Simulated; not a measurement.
# H2S (triplet): correlated methods under varied settings at distance H1–H2 along a hydrogen transfer = 0.916 Å

What do other methods and options give for H2S (triplet) at this geometry, and how long do they take?

The runs use an electronic-structure code, Gaussian basis; the settings change from run to run.

14 further runs of the same task are left out: 1 for a mislabelled method, 1 that didn't finish, 12 set aside as unsound or not needed.

## Step 1: The system

The geometry derives from fragments relaxed apart (PBE0/def2-TZVP) and kept rigid, so it is no stationary point. A hydrogen atom is moved between rigid fragments.

3 atoms, charge 0, spin multiplicity 3.

Atoms are counted from 1 here; the program's logs count them from 0.

No contacts short enough for the rule that draws bonds.

## Step 2: MRCISD+Q(14,8)/STO-3G

in.yaml reads:

```yaml
crystal:
  periodic: [false, false, false]
  atoms:
    - {symbol: H, position_ang: [0.000000, 0.000000, -1.213000]}
    - {symbol: H, position_ang: [0.000000, 0.000000, -0.297000]}
    - {symbol: S, position_ang: [0.000000, 0.000000, 1.510000]}
basis:
  gaussian: {orbitals: STO-3G}
magnetization: {spin_polarized: false, initial_magnetization: 2}
correlation: {method: fic_mrcisd_q, electrons: all, active_space: {window: {electrons: 14, orbitals: 8}, states: [{multiplicity: 3, weights: [1, 1]}]}}
```

On the command line:

```console
$ dft run in.yaml --threads 1 --pin off --events-out ev --progress --plain --max-ram 2393MiB
```

Standard output (excerpt; [...] marks lines left out):

```text
Functional definition: HF
  name "HF"
  cite "Fock, Z. Phys. 61, 126 (1930) doi:10.1007/BF01340294"
  parent pbe
[...]
158 factors; integrals over basis functions are off by at most 9.5e-8 eV
[...]
mean field -10726.79036409 eV, -394.2022750006 hartree, gradient 3.0e-7 eV, S^2 2.000000; 9 other end points of the search recorded, 0 dependent functions left out
reference -10726.79036409 eV, -394.2022750006 hartree; 10, 8 occupied and 1, 3 virtual orbitals, 158 factors
state -10726.79307687 eV, -394.2023746934 hartree
state -10726.79307687 eV, -394.2023746934 hartree
contracted CI cycle   1: correlation 0.00000000 eV, 0.0000000000 hartree, residual 5.42e0 eV
contracted CI cycle   2: correlation -0.80397711 eV, -0.0295456140 hartree, residual 1.30e0 eV
contracted CI cycle   3: correlation -0.83261124 eV, -0.0305978988 hartree, residual 1.79e-1 eV
contracted CI cycle   4: correlation -0.83287905 eV, -0.0306077407 hartree, residual 2.93e-2 eV
contracted CI cycle   5: correlation -0.83288688 eV, -0.0306080282 hartree, residual 9.69e-3 eV
contracted CI cycle   6: correlation -0.83288755 eV, -0.0306080530 hartree, residual 2.26e-3 eV
contracted CI cycle   7: correlation -0.83288758 eV, -0.0306080542 hartree, residual 3.33e-4 eV
contracted CI cycle   1: correlation 0.00000000 eV, 0.0000000000 hartree, residual 5.42e0 eV
contracted CI cycle   2: correlation -0.80397711 eV, -0.0295456140 hartree, residual 1.30e0 eV
contracted CI cycle   3: correlation -0.83261124 eV, -0.0305978988 hartree, residual 1.79e-1 eV
contracted CI cycle   4: correlation -0.83287905 eV, -0.0306077407 hartree, residual 2.93e-2 eV
contracted CI cycle   5: correlation -0.83288688 eV, -0.0306080282 hartree, residual 9.69e-3 eV
contracted CI cycle   6: correlation -0.83288755 eV, -0.0306080530 hartree, residual 2.26e-3 eV
contracted CI cycle   7: correlation -0.83288758 eV, -0.0306080542 hartree, residual 3.33e-4 eV
state -10726.79307687 eV, -394.2023746934 hartree; corrected -10727.64789676 eV, -394.2337887451 hartree
state -10726.79307687 eV, -394.2023746934 hartree; corrected -10727.64789676 eV, -394.2337887451 hartree
WARN: 5 active orbitals are nearly empty or full. The corrections depend on them more than the energy does, and are more stable in an active space without them
Total energy: -10727.64789676 eV, -394.2337887451 hartree
```

Wall time 0.93 s (1 thread of Arm Neoverse V2, shared host).

From the report: 16 determinants; active occupations (of the averaged states) 2.00, 2.00, 2.00, 2.00, 2.00, 1.50, 1.50, 1.00. The report marks this result as in doubt.

## Step 3: BCCD(T) on UHF/6-31G*

in.yaml reads:

```yaml
crystal:
  periodic: [false, false, false]
  atoms:
    - {symbol: H, position_ang: [0.000000, 0.000000, -1.213000]}
    - {symbol: H, position_ang: [0.000000, 0.000000, -0.297000]}
    - {symbol: S, position_ang: [0.000000, 0.000000, 1.510000]}
basis:
  gaussian: {orbitals: "6-31G*", point_charges: [{charge: 1.00, position_ang: [4.120, 0.856, -0.010]}]}
magnetization: {spin_polarized: true, initial_magnetization: 2}
correlation: {method: bccd_t, electrons: outside_noble_gas}
accuracy: high
scf: {lower_state_search: full}
output: {forces: true}
```

Same command.

Standard output (excerpt; [...] marks lines left out):

```text
Functional definition: HF
  name "HF"
  cite "Fock, Z. Phys. 61, 126 (1930) doi:10.1007/BF01340294"
  parent pbe
[...]
365 factors; integrals over basis functions are off by at most 4.1e-9 eV
[...]
mean field -10845.62735650 eV, -398.5694539211 hartree, gradient 2.2e-8 eV, S^2 2.034237; 13 other end points of the search recorded, 0 dependent functions left out
determinant -10845.62735650 eV, -398.5694539211 hartree, with singles and doubles -10849.06396047 eV, -398.6957467876 hartree
determinant -10845.49169422 eV, -398.5644684243 hartree, with singles and doubles -10848.93240349 eV, -398.6909121578 hartree
determinant -10844.99197599 eV, -398.5461041182 hartree, with singles and doubles -10848.38166639 eV, -398.6706729428 hartree
determinant -10845.62735650 eV, -398.5694539211 hartree, with singles and doubles -10849.06393857 eV, -398.6957459828 hartree
determinant -10845.49169422 eV, -398.5644684243 hartree, with singles and doubles -10848.93238082 eV, -398.6909113245 hartree
5 core orbitals not correlated: weight in the atoms' cores, before any rotation towards them, 1.000 or more for the frozen orbitals, at most 0.000 for the correlated occupied ones
reference -10845.62735650 eV, -398.5694539211 hartree; 5, 3 occupied and 13, 15 virtual orbitals, 365 factors
second order -2.71196888 eV of doubles, -0.00000000 eV of singles
cycle   1  -3.43532482 eV  change    1.3e-3 eV  update   2.9e-3
[...]
cycle  22  -3.43412204 eV  change  -5.9e-10 eV  update  5.7e-10
perturbative correction -0.05516384 eV, -0.0020272335 hartree
[...]
Total energy: -10849.11664237 eV, -398.6976828118 hartree
Atom 0 at     0.000000     0.000000    -1.213000 Å, force    -0.053100    -0.011032     2.410930 eV/Å
Atom 1 at     0.000000     0.000000    -0.297000 Å, force     0.007367     0.001531    -3.449291 eV/Å
Atom 2 at     0.000000     0.000000     1.510000 Å, force     0.107967     0.022432     0.983538 eV/Å
Dipole moment:    -0.058734    -0.012203    -0.069807 e Å
```

Run time: 1.2 s. Hardware: 1 thread of Arm Neoverse V2, shared host.

From the report: ⟨S²⟩ of the determinant 2.034 (pure triplet: 2.00); correlation -3.4893 eV; largest double amplitude 0.08.

## Step 4: MP2 on ROHF/cc-pVDZ

in.yaml reads:

```yaml
crystal:
  periodic: [false, false, false]
  atoms:
    - {symbol: H, position_ang: [0.000000, 0.000000, -1.213000]}
    - {symbol: H, position_ang: [0.000000, 0.000000, -0.297000]}
    - {symbol: S, position_ang: [0.000000, 0.000000, 1.510000]}
basis:
  gaussian: {orbitals: cc-pVDZ}
magnetization: {spin_polarized: false, initial_magnetization: 2}
correlation: {method: mp2, electrons: outside_noble_gas}
```

The command is unchanged.

Standard output (excerpt; [...] marks lines left out):

```text
Functional definition: HF
  name "HF"
  cite "Fock, Z. Phys. 61, 126 (1930) doi:10.1007/BF01340294"
  parent pbe
[...]
280 factors; integrals over basis functions are off by at most 1.2e-3 eV
[...]
mean field -10846.00570314 eV, -398.5833579038 hartree, gradient 9.3e-6 eV, S^2 2.000000; 9 other end points of the search recorded, 0 dependent functions left out
[...]
5 core orbitals not correlated: weight in the atoms' cores, before any rotation towards them, 1.000 or more for the frozen orbitals, at most 0.000 for the correlated occupied ones
reference -10846.00570314 eV, -398.5833579038 hartree; 5, 3 occupied and 18, 20 virtual orbitals, 280 factors
second order -3.32663296 eV of doubles, -0.09982180 eV of singles
Total energy: -10849.43215791 eV, -398.7092777938 hartree
```

Run time: 0.33 s. Hardware: 1 thread of Arm Neoverse V2, shared host.

## Step 5: CASSCF(2,3)/def2-SVPD

Edit in.yaml of step 4 so:

```diff
@@ -7,4 +7,6 @@
 basis:
-  gaussian: {orbitals: cc-pVDZ}
+  gaussian: {orbitals: def2-SVPD, fitting: {mean_field: def2-universal-jkfit}}
 magnetization: {spin_polarized: false, initial_magnetization: 2}
-correlation: {method: mp2, electrons: outside_noble_gas}
+correlation: {active_space: {window: {electrons: 2, orbitals: 3}}}
+accuracy: high
+output: {forces: true}
```

Same command.

Standard output (excerpt; [...] marks lines left out):

```text
Functional definition: HF
  name "HF"
  cite "Fock, Z. Phys. 61, 126 (1930) doi:10.1007/BF01340294"
  parent pbe
[...]
164 factors; integrals over basis functions are off by at most 3.5e-1 eV
[...]
mean field -10842.60248978 eV, -398.4582921194 hartree, gradient 1.1e-8 eV, S^2 2.000000; 8 other end points of the search recorded, 0 dependent functions left out
reference -10842.60248978 eV, -398.4582921194 hartree; 10, 8 occupied and 33, 35 virtual orbitals, 164 factors
state -10842.60248978 eV, -398.4582921194 hartree
[...]
Total energy: -10842.60248978 eV, -398.4582921194 hartree
Atom 0 at     0.000000     0.000000    -1.213000 Å, force     0.000000     0.000000     3.240270 eV/Å
Atom 1 at     0.000000     0.000000    -0.297000 Å, force    -0.000000    -0.000000    -4.666880 eV/Å
Atom 2 at     0.000000     0.000000     1.510000 Å, force     0.000000     0.000000     1.426610 eV/Å
Dipole moment:     0.000000    -0.000000    -0.036294 e Å
```

Wall time 0.36 s (1 thread of Arm Neoverse V2, shared host).

From the report: 9 determinants; active occupations 1.00, 1.00, 0.00. With so small a space the active step adds no correlation: the energy is the mean field's.

## Step 6: MRCISD+Q(relaxed)(4,3)/6-31G

in.yaml reads:

```yaml
crystal:
  periodic: [false, false, false]
  atoms:
    - {symbol: H, position_ang: [0.000000, 0.000000, -1.213000]}
    - {symbol: H, position_ang: [0.000000, 0.000000, -0.297000]}
    - {symbol: S, position_ang: [0.000000, 0.000000, 1.510000]}
basis:
  gaussian: {orbitals: 6-31G}
magnetization: {spin_polarized: false, initial_magnetization: 2}
correlation: {method: fic_mrcisd_q_relaxed, electrons: all, active_space: {window: {electrons: 4, orbitals: 3}}}
```

The command is unchanged.

Standard output (excerpt; [...] marks lines left out):

```text
Functional definition: HF
  name "HF"
  cite "Fock, Z. Phys. 61, 126 (1930) doi:10.1007/BF01340294"
  parent pbe
[...]
204 factors; integrals over basis functions are off by at most 7.4e-4 eV
[...]
mean field -10845.23118821 eV, -398.5548950049 hartree, gradient 3.3e-6 eV, S^2 2.000000; 9 other end points of the search recorded, 0 dependent functions left out
reference -10845.23118821 eV, -398.5548950049 hartree; 10, 8 occupied and 7, 9 virtual orbitals, 204 factors
state -10845.23118821 eV, -398.5548950049 hartree
contracted CI cycle   1: correlation 0.00000000 eV, 0.0000000000 hartree, residual 9.88e0 eV
contracted CI cycle   2: correlation -1.52124893 eV, -0.0559048671 hartree, residual 2.52e0 eV
contracted CI cycle   3: correlation -1.61025379 eV, -0.0591757352 hartree, residual 6.63e-1 eV
contracted CI cycle   4: correlation -1.61822023 eV, -0.0594684966 hartree, residual 2.02e-1 eV
contracted CI cycle   5: correlation -1.61952310 eV, -0.0595163762 hartree, residual 8.38e-2 eV
contracted CI cycle   6: correlation -1.61966423 eV, -0.0595215627 hartree, residual 2.49e-2 eV
contracted CI cycle   7: correlation -1.61967134 eV, -0.0595218240 hartree, residual 5.59e-3 eV
contracted CI cycle   8: correlation -1.61967176 eV, -0.0595218392 hartree, residual 1.07e-3 eV
state -10845.23118821 eV, -398.5548950049 hartree; corrected -10846.92650412 eV, -398.6171967156 hartree
WARN: 1 active orbitals are nearly empty or full. The corrections depend on them more than the energy does, and are more stable in an active space without them
Total energy: -10846.92650412 eV, -398.6171967156 hartree
```

It took 0.45 s on 1 thread of Arm Neoverse V2, shared host.

From the report: 2 determinants; active occupations 2.00, 1.00, 1.00. The report marks this result as in doubt.

## Step 7: CCSDT/6-31G

in.yaml reads:

```yaml
crystal:
  periodic: [false, false, false]
  atoms:
    - {symbol: H, position_ang: [0.000000, 0.000000, -1.213000]}
    - {symbol: H, position_ang: [0.000000, 0.000000, -0.297000]}
    - {symbol: S, position_ang: [0.000000, 0.000000, 1.510000]}
basis:
  gaussian: {orbitals: 6-31G}
magnetization: {spin_polarized: true, initial_magnetization: 2}
hamiltonian: {xc: {name: r2SCAN}}
correlation: {method: ccsdt, electrons: outside_noble_gas}
scf: {omitted_lower_state_checks: [cluster_reference]}
```

Launched as before.

Standard output (excerpt; [...] marks lines left out):

```text
Functional definition: r2SCAN
  name "r2SCAN"
  cite "Furness, Kaplan, Ning, Perdew & Sun, J. Phys. Chem. Lett. 11, 8208 (2020) doi:10.1021/acs.jpclett.0c02405"
  cite "Furness, Kaplan, Ning, Perdew & Sun, J. Phys. Chem. Lett. 11, 9248 (2020) doi:10.1021/acs.jpclett.0c03077"
  parent r2scan
[...]
323 factors; integrals over basis functions are off by at most 9.6e-8 eV
[...]
mean field -10862.82430418 eV, -399.2014300920 hartree, gradient 2.3e-6 eV, S^2 2.008958; 8 other end points of the search recorded, 0 dependent functions left out
5 core orbitals not correlated: weight in the atoms' cores, before any rotation towards them, 1.000 or more for the frozen orbitals, at most 0.000 for the correlated occupied ones
reference -10845.14335304 eV, -398.5516671221 hartree; 5, 3 occupied and 7, 9 virtual orbitals, 323 factors
second order -1.13971592 eV of doubles, -0.10770519 eV of singles
cycle   1  -1.50620651 eV  change   -2.6e-1 eV  update   4.4e-2
[...]
cycle  12  -1.66357113 eV  change    9.3e-9 eV  update   5.2e-7
Total energy: -10846.80692417 eV, -398.6128022335 hartree
Checks for a lower state left out: cluster_reference
```

It took 2.4 s on 1 thread of Arm Neoverse V2, shared host.

From the report: ⟨S²⟩ of the determinant 2.009 (pure triplet: 2.00); correlation -1.6636 eV; T1 0.024; largest double amplitude 0.08. The orbitals are Kohn-Sham ones, so correlation energy and T1 don't compare with those on Hartree-Fock orbitals.

## Step 8: CCSDT(Q)/B on UHF/STO-3G

in.yaml reads:

```yaml
crystal:
  periodic: [false, false, false]
  atoms:
    - {symbol: H, position_ang: [0.000000, 0.000000, -1.213000]}
    - {symbol: H, position_ang: [0.000000, 0.000000, -0.297000]}
    - {symbol: S, position_ang: [0.000000, 0.000000, 1.510000]}
basis:
  gaussian: {orbitals: STO-3G}
magnetization: {spin_polarized: true, initial_magnetization: 2}
correlation: {method: ccsdt_q_b, electrons: all, diis_vectors: 12}
```

Same command.

Standard output (excerpt; [...] marks lines left out):

```text
Functional definition: HF
  name "HF"
  cite "Fock, Z. Phys. 61, 126 (1930) doi:10.1007/BF01340294"
  parent pbe
[...]
158 factors; integrals over basis functions are off by at most 9.5e-8 eV
[...]
mean field -10726.87446063 eV, -394.2053654915 hartree, gradient 7.1e-7 eV, S^2 2.019627; 8 other end points of the search recorded, 0 dependent functions left out
determinant -10726.87446063 eV, -394.2053654915 hartree, with singles and doubles -10727.63295051 eV, -394.2332394805 hartree
determinant -10726.74824669 eV, -394.2007272148 hartree, with singles and doubles -10727.45543428 eV, -394.2267158793 hartree
determinant -10726.87446063 eV, -394.2053654915 hartree, with singles and doubles -10727.63296549 eV, -394.2332400311 hartree
determinant -10726.74824669 eV, -394.2007272148 hartree, with singles and doubles -10727.45537331 eV, -394.2267136388 hartree
reference -10726.87446063 eV, -394.2053654915 hartree; 10, 8 occupied and 1, 3 virtual orbitals, 158 factors
second order -0.44453311 eV of doubles, -0.00000000 eV of singles
cycle   1  -0.61888269 eV  change   -1.7e-1 eV  update   3.7e-2
[...]
cycle  12  -0.75878203 eV  change   -1.0e-7 eV  update   8.2e-8
perturbative correction -0.00000030 eV, -0.0000000109 hartree
Total energy: -10727.63324295 eV, -394.2332502276 hartree
```

Run time: 0.54 s. Hardware: 1 thread of Arm Neoverse V2, shared host.

From the report: ⟨S²⟩ of the determinant 2.020 (pure triplet: 2.00); correlation -0.7588 eV; T1 0.006; largest double amplitude 0.10.

## Step 9: CCSDT on ROHF/6-31G

in.yaml reads:

```yaml
crystal:
  periodic: [false, false, false]
  atoms:
    - {symbol: H, position_ang: [0.000000, 0.000000, -1.213000]}
    - {symbol: H, position_ang: [0.000000, 0.000000, -0.297000]}
    - {symbol: S, position_ang: [0.000000, 0.000000, 1.510000]}
basis:
  gaussian: {orbitals: 6-31G}
magnetization: {spin_polarized: false, initial_magnetization: 2}
correlation: {method: ccsdt, electrons: all}
```

Launched as before.

Standard output (excerpt; [...] marks lines left out):

```text
Functional definition: HF
  name "HF"
  cite "Fock, Z. Phys. 61, 126 (1930) doi:10.1007/BF01340294"
  parent pbe
[...]
323 factors; integrals over basis functions are off by at most 9.6e-8 eV
[...]
mean field -10845.23125809 eV, -398.5548975731 hartree, gradient 3.2e-6 eV, S^2 2.000000; 9 other end points of the search recorded, 0 dependent functions left out
[...]
determinant -10845.23125809 eV, -398.5548975731 hartree, with singles and doubles -10846.89310668 eV, -398.6159693822 hartree
determinant -10844.81505233 eV, -398.5396022933 hartree, with singles and doubles -10846.29610418 eV, -398.5940299452 hartree
reference -10845.23125809 eV, -398.5548975731 hartree; 10, 8 occupied and 7, 9 virtual orbitals, 323 factors
second order -1.17799690 eV of doubles, -0.03890177 eV of singles
cycle   1  -1.49365314 eV  change   -2.7e-1 eV  update   4.8e-2
[...]
cycle  12  -1.67816116 eV  change   -1.4e-6 eV  update   1.2e-6
Total energy: -10846.90941925 eV, -398.6165688583 hartree
```

Wall time 1.7 s (1 thread of Arm Neoverse V2, shared host).

From the report: correlation -1.6782 eV; T1 0.016; largest double amplitude 0.09.

## Step 10: The runs in one table

Where basis and cores are those of an earlier FCI/6-31G run (-10846.8363 eV), and the state is the same kind, the miss against it is given. † marks a result that the program doubts.

```tsv
level	correlated	functions	energy (eV)	from FCI (meV)	time
MRCISD+Q(14,8)/STO-3G (mean of several states) †	all	11	-10727.6479		0.93 s
BCCD(T) on UHF/6-31G* (beside a point charge)	outside noble gas	23	-10849.1166		1.2 s
MP2 on ROHF/cc-pVDZ	outside noble gas	28	-10849.4322		0.33 s
CASSCF(2,3)/def2-SVPD		43	-10842.6025		0.36 s
MRCISD+Q(relaxed)(4,3)/6-31G †	all	17	-10846.9265		0.45 s
CCSDT/6-31G (on r2SCAN orbitals)	outside noble gas	17	-10846.8069	29.3	2.4 s
CCSDT(Q)/B on UHF/STO-3G	all	11	-10727.6332		0.54 s
CCSDT on ROHF/6-31G	all	17	-10846.9094		1.7 s
```

## Step 11: Summary of results

| quantity | value |
| --- | --- |
| runs | 8 |
| quickest | MP2 on ROHF/cc-pVDZ, 0.33 s |
| slowest | CCSDT/6-31G (on r2SCAN orbitals), 2.4 s |

What this shows: Total energies in different bases, with other cores or another treatment of relativity can't be set against each other. CCSDT/6-31G (on r2SCAN orbitals) took 7 times as long as MP2 on ROHF/cc-pVDZ; the jobs differ in more than the method. Cores frozen from Kohn-Sham orbitals shift the total energy.
